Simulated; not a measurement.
**Question.** Li (bcc (W type), Im-3m) is relaxed with the unnamed program at the LDA level (PAW). What lattice parameters of the conventional cell result?

**Answer.** a = 3.362 Å.

Measured, for comparison: a (Å) 3.449 [static lattice; 0 K; as given in Gábor I. Csonka, John P. Perdew, Adrienn Ruzsinszky et al., Physical Review B (2009), arXiv:0903.4037] against 3.362. The calculation is for a static lattice.

The cell was relaxed with LDA under the symmetry of its start.

Potentials: the later of the program's two PAW sets.
